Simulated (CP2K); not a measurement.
**AM1 run of N2 (SMILES N#N)**

What is the vertical ionisation energy of N2 at AM1? 

The results are computed with CP2K 2026.2.

4 further runs of the same task are left out: 2 that didn't finish, 2 set aside as unsound or not needed.

**The experiment to reproduce.**

From NIST CCCBDB, for the gas: vertical ionisation energy 15.58 eV.

The runs below are set against these values where they give the same quantity.

## 1. The structure to begin with

The species is N2 (2 atoms), meant as a singlet with charge 0. As SMILES, `N#N`. The coordinates come from a PBE0-D4/def2-TZVP relaxation.

Bond lengths: N1–N2 1.090 Å.

## 2. The energy at AM1

Input file qs.inp:

```
&GLOBAL
  PROJECT_NAME qs
  RUN_TYPE ENERGY
  PRINT_LEVEL MEDIUM
&END GLOBAL

&FORCE_EVAL
  METHOD QS
  &DFT
    # Quickstep
    &QS
      METHOD AM1
      EPS_DEFAULT 1.0E-10
      &SE
        &COULOMB
          CUTOFF [angstrom] 50
          RC_RANGE [angstrom] 0
        &END COULOMB
        &EXCHANGE
          CUTOFF [angstrom] 50
          RC_RANGE [angstrom] 0
        &END EXCHANGE
      &END SE
    &END QS
    &POISSON
      PERIODIC NONE
      POISSON_SOLVER ANALYTIC
    &END POISSON
    # SCF settings
    &SCF
      SCF_GUESS ATOMIC
      EPS_SCF 1.0E-07
      MAX_SCF 100
      &DIAGONALIZATION
        ALGORITHM STANDARD
      &END DIAGONALIZATION
      &MIXING
        METHOD DIRECT_P_MIXING
        ALPHA 0.4
      &END MIXING
    &END SCF
    # extra output
    &PRINT
      &MOMENTS
        PERIODIC F
        REFERENCE COM
        MAX_MOMENT 1
      &END MOMENTS
      &MO ON
        ENERGIES T
        OCCUPATION_NUMBERS T
        NDIGITS 6
        &EACH
          QS_SCF 0
        &END EACH
        ADD_LAST NUMERIC
      &END MO
      &HIRSHFELD OFF
      &END HIRSHFELD
    &END PRINT
  &END DFT
  # atoms, cell and kinds
  &SUBSYS
    # box in angstrom
    &CELL
      ABC 10.9 10.3 10.5
      PERIODIC NONE
    &END CELL
    &COORD
      UNIT bohr
      N      0.8796675    -0.2840258     0.4531563
      N     -0.8796675     0.2840258    -0.4531563
    &END COORD
    &TOPOLOGY
      &CENTER_COORDINATES
      &END CENTER_COORDINATES
    &END TOPOLOGY
  &END SUBSYS
&END FORCE_EVAL
```

Started as:

```sh
$ OMP_NUM_THREADS=1 cp2k.psmp -i qs.inp > qs.out 2>&1
```

The program printed, cut to the lines that bear on the results:

```text
CP2K| version string:                                       CP2K version 2026.2
[...]
 GLOBAL| Method name                                                        CP2K
[...]
 GLOBAL| Run type                                                         ENERGY
[...]
                             - Atoms:                                          2
[...]
                             - Spherical basis functions:                      8
[...]
 Number of electrons:                                                         10
[...]
     1 P_Mix/Diag. 0.40E+00    0.0     0.85932026       -12.4788837475 -1.25E+01
[...]
    12 DIIS/Diag.  0.22E-08    0.0     1.6670E-09       -15.2181300519 -1.10E-09
  *** SCF run converged in    12 steps ***
  Core-core repulsion energy [eV]:                            256.45798567789308
  Core Hamiltonian energy [eV]:                              -665.71587940705979
  Two-electron integral energy [eV]:                           -9.69696938653053
  Electronic energy [eV]:                                    -670.56436410032495
  Total energy [eV]:                                         -414.10637842243193
  Atomic reference energy [eV]:                               414.61577278162815
  Heat of formation [kcal/mol]:                                11.74691391625011
[...]
 SE_DIPOLE| Moment [Debye]         -0.00000000       0.00000000      -0.00000000
 SE_DIPOLE| Derivative [a.u.]       0.00000000       0.00000000       0.00000000
 ENERGY| Total FORCE_EVAL ( QS ) energy [hartree]            -15.218130051943586
[...]
```

It took 0.88 s on 1 thread of Intel Xeon Platinum 8488C (Sapphire Rapids), shared host; peak memory 0.19 GiB.

## 3. The doublet cation at the same level

Input file mol.inp:

```
&GLOBAL
    PROJECT mol
    RUN_TYPE ENERGY
    PRINT_LEVEL MEDIUM
&END GLOBAL

&FORCE_EVAL
    METHOD Quickstep
    &DFT
        CHARGE 1
        MULTIPLICITY 2
        UNRESTRICTED_KOHN_SHAM T
        &QS
            METHOD AM1
            EPS_DEFAULT 1.0E-10
            &SE
                &COULOMB
                    CUTOFF [angstrom] 50
                    RC_RANGE [angstrom] 0
                &END COULOMB
                &EXCHANGE
                    CUTOFF [angstrom] 50
                    RC_RANGE [angstrom] 0
                &END EXCHANGE
            &END SE
        &END QS
        &POISSON
            PERIODIC NONE
            POISSON_SOLVER ANALYTIC
        &END POISSON
        &SCF
            SCF_GUESS ATOMIC
            EPS_SCF 1.0E-07
            MAX_SCF 100
            &DIAGONALIZATION
                ALGORITHM STANDARD
            &END DIAGONALIZATION
            &MIXING
                METHOD DIRECT_P_MIXING
                ALPHA 0.4
            &END MIXING
        &END SCF
        &PRINT
            &MOMENTS
                PERIODIC F
                REFERENCE COM
                MAX_MOMENT 1
            &END MOMENTS
            &MO ON
                ENERGIES T
                OCCUPATION_NUMBERS T
                NDIGITS 6
                &EACH
                    QS_SCF 0
                &END EACH
                ADD_LAST NUMERIC
            &END MO
            &HIRSHFELD OFF
            &END HIRSHFELD
        &END PRINT
    &END DFT
    &SUBSYS
        &CELL
            ABC [angstrom] 10.9 10.3 10.5
            PERIODIC NONE
        &END CELL
        &COORD
            UNIT bohr
            N      0.8796675    -0.2840258     0.4531563
            N     -0.8796675     0.2840258    -0.4531563
        &END COORD
        &TOPOLOGY
            &CENTER_COORDINATES
            &END CENTER_COORDINATES
        &END TOPOLOGY
    &END SUBSYS
&END FORCE_EVAL
```

Started as:

```sh
$ OMP_NUM_THREADS=1 cp2k.psmp -i mol.inp > mol.out 2>&1
```

The program printed, cut to the lines that bear on the results:

```text
CP2K| version string:                                       CP2K version 2026.2
[...]
 GLOBAL| Method name                                                        CP2K
[...]
 GLOBAL| Run type                                                         ENERGY
[...]
                             - Atoms:                                          2
[...]
                             - Spherical basis functions:                      8
[...]
 Number of electrons:                                                          5
[...]
     1 P_Mix/Diag. 0.40E+00    0.0     0.45932783       -11.8754614086 -1.19E+01
[...]
    12 DIIS/Diag.  0.12E-10    0.0     7.5254E-11       -14.6966642550 -1.19E-13
  *** SCF run converged in    12 steps ***
  Core-core repulsion energy [eV]:                            256.45798567789308
  Core Hamiltonian energy [eV]:                              -605.22815180019631
  Two-electron integral energy [eV]:                         -102.29281266027779
  Electronic energy [eV]:                                    -656.37455813033523
  Total energy [eV]:                                         -399.91657245244210
  Atomic reference energy [eV]:                               414.61577278162815
  Heat of formation [kcal/mol]:                               338.97163913852057
[...]
 SE_DIPOLE| Moment [Debye]          0.00000000      -0.00000000      -0.00000000
 SE_DIPOLE| Derivative [a.u.]       0.00000000       0.00000000       0.00000000
 ENERGY| Total FORCE_EVAL ( QS ) energy [hartree]            -14.696664254952488
[...]
```

It took 0.9 s on 1 thread of Intel Xeon Platinum 8488C (Sapphire Rapids), shared host; peak memory 0.18 GiB.

## 4. Outcome

At AM1:

| quantity | value |
| --- | --- |
| singlet N2: total energy | -15.21813 Eh |
| singlet N2: dipole moment | 0.00 D |
| singlet N2: HOMO energy | -14.27 eV |
| singlet N2: heat of formation | 11.7 kcal/mol |
| doublet cation: total energy | -14.69666 Eh |
| doublet cation: HOMO energy (highest over α and β) | -25.48 eV |
| doublet cation: heat of formation | 339.0 kcal/mol |
| vertical ionisation energy (to the doublet cation) | 14.190 eV |

The vertical ionisation energy comes to 14.19 eV (327 kcal/mol). The measured vertical value is 15.58 eV (NIST CCCBDB): this level is 1.39 eV (9 %) too low.
